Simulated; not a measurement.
**C₆H₁₄O: single points with varied inputs**

How do the results and run time of C₆H₁₄O respond when the settings are drawn wide?

The runs use an electronic-structure code, Gaussian basis; the settings change from run to run.

1 further run of the same task is left out (it didn't finish). Runs told in other sessions of the task aren't counted.

## Step 1: The molecule

The geometry comes from an earlier relaxation with PBE0-D4 in a triple-zeta def2 set; it is a stationary point, not always the lowest conformer.

21 atoms, charge 0, spin multiplicity 1.

Atoms are counted from 1 here; the program's logs count them from 0.

Bond lengths: C1–C2 1.509 Å, C1–H8 1.092 Å, C1–H9 1.092 Å, C1–H10 1.092 Å, C2–O3 1.406 Å, C2–H11 1.099 Å, C2–H12 1.099 Å, O3–C4 1.427 Å, C4–C5 1.524 Å, C4–C6 1.519 Å, C4–C7 1.525 Å, C5–H13 1.092 Å, C5–H14 1.092 Å, C5–H15 1.092 Å, C6–H16 1.092 Å, C6–H17 1.092 Å, C6–H18 1.092 Å, C7–H19 1.092 Å and more. Angles: C2–C1–H8 110.5°, C2–C1–H9 110.5°, C2–C1–H10 110.5°, H8–C1–H9 108.2°, H8–C1–H10 108.5°, H9–C1–H10 108.5°, C1–C2–O3 107.7°, C1–C2–H11 109.9°, C1–C2–H12 109.9°, O3–C2–H11 111.0°, O3–C2–H12 111.0°, H11–C2–H12 107.3°, C2–O3–C4 117.9°, O3–C4–C5 111.2°, O3–C4–C6 103.7°, O3–C4–C7 111.1°, C5–C4–C6 110.0°, C5–C4–C7 110.7° and more.

## Step 2: LC-wPBE/aug-cc-pVDZ

Set apart from the defaults: the search for lower states set to light.

The input, in.yaml:

```yaml
crystal:
  periodic: [false, false, false]
  atoms:
    - {symbol: C, position_ang: [1.066408, -2.085641, -1.687181]}
    - {symbol: C, position_ang: [0.751864, -0.683943, -1.225367]}
    - {symbol: O, position_ang: [0.013749, -0.781561, -0.033273]}
    - {symbol: C, position_ang: [-0.385763, 0.430262, 0.605801]}
    - {symbol: C, position_ang: [-1.294701, 1.255448, -0.298031]}
    - {symbol: C, position_ang: [-1.157154, -0.043014, 1.825785]}
    - {symbol: C, position_ang: [0.826322, 1.246721, 1.040123]}
    - {symbol: H, position_ang: [0.146197, -2.646443, -1.862194]}
    - {symbol: H, position_ang: [1.650176, -2.615535, -0.931965]}
    - {symbol: H, position_ang: [1.640457, -2.061668, -2.616283]}
    - {symbol: H, position_ang: [1.684194, -0.124875, -1.067412]}
    - {symbol: H, position_ang: [0.180482, -0.154848, -2.000245]}
    - {symbol: H, position_ang: [-2.125065, 0.644199, -0.658691]}
    - {symbol: H, position_ang: [-0.758807, 1.658067, -1.160070]}
    - {symbol: H, position_ang: [-1.706402, 2.101833, 0.256072]}
    - {symbol: H, position_ang: [-1.520136, 0.805489, 2.409264]}
    - {symbol: H, position_ang: [-0.515042, -0.656415, 2.460825]}
    - {symbol: H, position_ang: [-2.011856, -0.648452, 1.517935]}
    - {symbol: H, position_ang: [1.376723, 1.648230, 0.186777]}
    - {symbol: H, position_ang: [1.504874, 0.629106, 1.632768]}
    - {symbol: H, position_ang: [0.508780, 2.093543, 1.652463]}
basis:
  gaussian: {orbitals: aug-cc-pVDZ}
hamiltonian: {xc: {name: LC-wPBE}}
scf: {lower_state_search: light}
output: {forces: true}
```

The run is started by

```console
$ dft run in.yaml --threads 2 --pin off --events-out ev --progress --plain --max-ram 22528MiB --backend cuda --devices 0, --max-vram 18GiB
```

The log of the run (excerpt; [...] marks lines left out):

```text
Functional definition: LC-wPBE
  name "LC-wPBE"
  cite "Vydrov & Scuseria, J. Chem. Phys. 125, 234109 (2006) doi:10.1063/1.2409292"
  cite "Heyd & Scuseria, J. Chem. Phys. 120, 7274 (2004) doi:10.1063/1.1668634"
  cite "Ernzerhof & Perdew, J. Chem. Phys. 109, 3313 (1998) doi:10.1063/1.476928"
  cite "Perdew, Burke & Ernzerhof, Phys. Rev. Lett. 77, 3865 (1996) doi:10.1103/PhysRevLett.77.3865"
  parent pbe
[...]
2479 factors; their error is unknown
1455 factors; integrals over basis functions are off by at most 2.2e-6 eV
[...]
mean field -8493.74330320 eV, -312.1393091268 hartree, gradient 2.0e-5 eV, S^2 0.000000; 0 other end points of the search recorded, 0 dependent functions left out
[...]
reference -8493.74330322 eV, -312.1393091273 hartree; 29, 29 occupied and 258, 258 virtual orbitals, 2479 factors
Total energy: -8493.74330322 eV, -312.1393091273 hartree
Atom 0 at     1.066408    -2.085641    -1.687181 Å, force    -0.002933     0.023009     0.004134 eV/Å
Atom 1 at     0.751864    -0.683943    -1.225367 Å, force     0.053619    -0.004987    -0.085936 eV/Å
Atom 2 at     0.013749    -0.781561    -0.033273 Å, force    -0.058653    -0.085953     0.094000 eV/Å
Atom 3 at    -0.385763     0.430262     0.605801 Å, force    -0.030479     0.083830     0.050000 eV/Å
Atom 4 at    -1.294701     1.255448    -0.298031 Å, force     0.049605    -0.061902     0.007247 eV/Å
Atom 5 at    -1.157154    -0.043014     1.825785 Å, force     0.032669     0.006895    -0.051302 eV/Å
Atom 6 at     0.826322     1.246721     1.040123 Å, force    -0.029199    -0.060678    -0.041533 eV/Å
Atom 7 at     0.146197    -2.646443    -1.862194 Å, force    -0.127626    -0.062011    -0.024473 eV/Å
Atom 8 at     1.650176    -2.615535    -0.931965 Å, force     0.080341    -0.057915     0.103598 eV/Å
Atom 9 at     1.640457    -2.061668    -2.616283 Å, force     0.075996     0.012502    -0.123537 eV/Å
Atom 10 at     1.684194    -0.124875    -1.067412 Å, force     0.090993     0.043988     0.042023 eV/Å
Atom 11 at     0.180482    -0.154848    -2.000245 Å, force    -0.079480     0.040366    -0.063221 eV/Å
Atom 12 at    -2.125065     0.644199    -0.658691 Å, force    -0.101872    -0.080368    -0.041458 eV/Å
Atom 13 at    -0.758807     1.658067    -1.160070 Å, force     0.073441     0.055446    -0.104043 eV/Å
Atom 14 at    -1.706402     2.101833     0.256072 Å, force    -0.044678     0.102607     0.081780 eV/Å
Atom 15 at    -1.520136     0.805489     2.409264 Å, force    -0.048384     0.121920     0.078064 eV/Å
Atom 16 at    -0.515042    -0.656415     2.460825 Å, force     0.085099    -0.078067     0.078434 eV/Å
Atom 17 at    -2.011856    -0.648452     1.517935 Å, force    -0.107873    -0.076893    -0.043617 eV/Å
Atom 18 at     1.376723     1.648230     0.186777 Å, force     0.063224     0.055453    -0.110088 eV/Å
Atom 19 at     1.504874     0.629106     1.632768 Å, force     0.080313    -0.080664     0.073943 eV/Å
Atom 20 at     0.508780     2.093543     1.652463 Å, force    -0.054123     0.103420     0.075986 eV/Å
Dipole moment:     0.049229     0.238383    -0.080555 e Å
```

Wall time 3 s (1 × H100 (card shared with other runs) with 2 threads of AMD EPYC 7R13, shared host); peak host memory 0.95 GiB.

Largest force 0.153 eV/Å, dipole 1.23 D.

## Step 3: RPBE/def2-mTZVPP

Set apart from the defaults: D4 dispersion, high accuracy.

in.yaml, as its differences from that of step 2:

```diff
@@ -25,5 +25,4 @@
 basis:
-  gaussian: {orbitals: aug-cc-pVDZ}
-hamiltonian: {xc: {name: LC-wPBE}}
-scf: {lower_state_search: light}
-output: {forces: true}
+  gaussian: {orbitals: def2-mTZVPP}
+hamiltonian: {xc: {name: RPBE}, dispersion: d4}
+accuracy: high
```

The run is started by

```console
$ dft run in.yaml --threads 2 --pin off --events-out ev --progress --plain --max-ram 22528MiB --backend cpu
```

The log of the run:

```text
Functional definition: RPBE
  name "RPBE"
  cite "Hammer, Hansen & Nørskov, Phys. Rev. B 59, 7413 (1999) doi:10.1103/PhysRevB.59.7413"
  cite "Perdew, Burke & Ernzerhof, Phys. Rev. Lett. 77, 3865 (1996) doi:10.1103/PhysRevLett.77.3865"
  parameter kappa = 0.804
  parameter beta = 0.06672455060314922
  exchange = rpbe_x(kappa = kappa, mu = beta*pi^2/3)
  correlation = pbe_c(beta = beta)
4893 factors; integrals over basis functions are off by at most 6.5e-8 eV
mean field evaluation 1: about -8479.2174 eV, gradient 9.6e1 eV
mean field evaluation 2: about -8444.0165 eV, gradient 1.5e2 eV
mean field evaluation 4: about -8500.2466 eV, gradient 1.3e1 eV
mean field evaluation 8: about -8500.5655 eV, gradient 2.5e-1 eV
mean field evaluation 16: about -8500.5657 eV, gradient 3.8e-5 eV
mean field -8500.56565709 eV, -312.3900260079 hartree, gradient 2.7e-8 eV, S^2 0.000000; 0 other end points of the search recorded, 0 dependent functions left out
reference -8500.56566155 eV, -312.3900261717 hartree; 29, 29 occupied and 179, 179 virtual orbitals, 4893 factors
Total energy: -8502.24946910 eV, -312.4519049577 hartree
```

Wall time 21 s (2 threads of AMD EPYC 7R13, shared host); peak memory 1.4 GiB.

## Step 4: BLYP/6-31G*

Options: density fitting with cc-pVTZ-jkfit, the search for lower states set to light.

in.yaml, as its differences from that of step 3:

```diff
@@ -25,4 +25,4 @@
 basis:
-  gaussian: {orbitals: def2-mTZVPP}
-hamiltonian: {xc: {name: RPBE}, dispersion: d4}
-accuracy: high
+  gaussian: {orbitals: "6-31G*", fitting: {mean_field: cc-pVTZ-jkfit}}
+hamiltonian: {xc: {name: BLYP}}
+scf: {lower_state_search: light}
```

Launched as before.

The log of the run:

```text
Functional definition: BLYP
  name "BLYP"
  cite "Becke, Phys. Rev. A 38, 3098 (1988) doi:10.1103/PhysRevA.38.3098"
  cite "Lee, Yang & Parr, Phys. Rev. B 37, 785 (1988) doi:10.1103/PhysRevB.37.785"
  parameter beta = 0.0042
  parameter a = 0.04918
  parameter b = 0.132
  parameter c = 0.2533
  parameter d = 0.349
  exchange = b88_x(beta = beta)
  correlation = lyp_c(a = a, b = b, c = c, d = d)
973 factors; integrals over basis functions are off by at most 1.1e-1 eV
mean field evaluation 1: about -8474.5235 eV, gradient 8.8e1 eV
mean field evaluation 2: about -8452.4898 eV, gradient 1.3e2 eV
mean field evaluation 4: about -8492.6543 eV, gradient 9.2e0 eV
mean field evaluation 8: about -8492.8124 eV, gradient 1.4e-1 eV
mean field evaluation 16: about -8492.8124 eV, gradient 7.3e-5 eV
mean field -8492.81241983 eV, -312.1050997939 hartree, gradient 7.3e-5 eV, S^2 0.000000; 0 other end points of the search recorded, 0 dependent functions left out
reference -8492.81275624 eV, -312.1051121564 hartree; 29, 29 occupied and 104, 104 virtual orbitals, 973 factors
Total energy: -8492.81275624 eV, -312.1051121564 hartree
```

Run time: 2.3 s. Hardware: 2 threads of AMD EPYC 7R13, shared host.

## Step 5: SPW92/6-31G

Options: high accuracy.

in.yaml, as its differences from that of step 4:

```diff
@@ -25,4 +25,5 @@
 basis:
-  gaussian: {orbitals: "6-31G*", fitting: {mean_field: cc-pVTZ-jkfit}}
-hamiltonian: {xc: {name: BLYP}}
-scf: {lower_state_search: light}
+  gaussian: {orbitals: 6-31G}
+hamiltonian: {xc: {name: SPW92}}
+accuracy: high
+output: {forces: true}
```

Same command.

The log of the run:

```text
Functional definition: SPW92
  name "SPW92"
  cite "Dirac, Proc. Camb. Phil. Soc. 26, 376 (1930) doi:10.1017/S0305004100016108"
  cite "Slater, Phys. Rev. 81, 385 (1951) doi:10.1103/PhysRev.81.385"
  cite "Perdew & Wang, Phys. Rev. B 45, 13244 (1992) doi:10.1103/PhysRevB.45.13244"
  exchange = slater_x
  correlation = pw_c
2555 factors; integrals over basis functions are off by at most 3.8e-9 eV
mean field evaluation 1: about -8401.2060 eV, gradient 8.6e1 eV
mean field evaluation 2: about -8379.9962 eV, gradient 1.2e2 eV
mean field evaluation 4: about -8418.9536 eV, gradient 8.6e0 eV
mean field evaluation 8: about -8419.0527 eV, gradient 6.2e-2 eV
mean field evaluation 16: about -8419.0527 eV, gradient 3.8e-6 eV
mean field -8419.05274351 eV, -309.3944816852 hartree, gradient 4.8e-8 eV, S^2 0.000000; 0 other end points of the search recorded, 0 dependent functions left out
the calculation of the forces begins
reference -8419.05274660 eV, -309.3944817987 hartree; 29, 29 occupied and 62, 62 virtual orbitals, 2555 factors
Total energy: -8419.05274660 eV, -309.3944817987 hartree
Atom 0 at     1.066408    -2.085641    -1.687181 Å, force    -0.066762     0.417502     0.095444 eV/Å
Atom 1 at     0.751864    -0.683943    -1.225367 Å, force     0.307777    -0.436303    -0.489365 eV/Å
Atom 2 at     0.013749    -0.781561    -0.033273 Å, force    -0.275001    -0.830765     0.450310 eV/Å
Atom 3 at    -0.385763     0.430262     0.605801 Å, force    -0.321843     0.699836     0.516617 eV/Å
Atom 4 at    -1.294701     1.255448    -0.298031 Å, force     0.265342    -0.225064     0.239103 eV/Å
Atom 5 at    -1.157154    -0.043014     1.825785 Å, force     0.201560     0.125786    -0.317902 eV/Å
Atom 6 at     0.826322     1.246721     1.040123 Å, force    -0.332599    -0.221855    -0.135907 eV/Å
Atom 7 at     0.146197    -2.646443    -1.862194 Å, force    -0.382609    -0.207309    -0.039132 eV/Å
Atom 8 at     1.650176    -2.615535    -0.931965 Å, force     0.211739    -0.195370     0.327795 eV/Å
Atom 9 at     1.640457    -2.061668    -2.616283 Å, force     0.229403     0.001396    -0.371517 eV/Å
Atom 10 at     1.684194    -0.124875    -1.067412 Å, force     0.452169     0.297477     0.039739 eV/Å
Atom 11 at     0.180482    -0.154848    -2.000245 Å, force    -0.241580     0.283383    -0.390866 eV/Å
Atom 12 at    -2.125065     0.644199    -0.658691 Å, force    -0.336418    -0.293839    -0.128773 eV/Å
Atom 13 at    -0.758807     1.658067    -1.160070 Å, force     0.269270     0.162009    -0.403339 eV/Å
Atom 14 at    -1.706402     2.101833     0.256072 Å, force    -0.164765     0.352382     0.244005 eV/Å
Atom 15 at    -1.520136     0.805489     2.409264 Å, force    -0.136242     0.380245     0.219800 eV/Å
Atom 16 at    -0.515042    -0.656415     2.460825 Å, force     0.297076    -0.266218     0.229846 eV/Å
Atom 17 at    -2.011856    -0.648452     1.517935 Å, force    -0.337481    -0.262767    -0.170304 eV/Å
Atom 18 at     1.376723     1.648230     0.186777 Å, force     0.250684     0.162251    -0.416390 eV/Å
Atom 19 at     1.504874     0.629106     1.632768 Å, force     0.257971    -0.296084     0.246828 eV/Å
Atom 20 at     0.508780     2.093543     1.652463 Å, force    -0.147690     0.353309     0.254008 eV/Å
Dipole moment:     0.051476     0.242567    -0.084219 e Å
```

It took 7.5 s on 2 threads of AMD EPYC 7R13, shared host; peak memory 0.36 GiB.

Largest force 0.984 eV/Å, dipole 1.26 D.

(Part 1 of 2 ends here.)
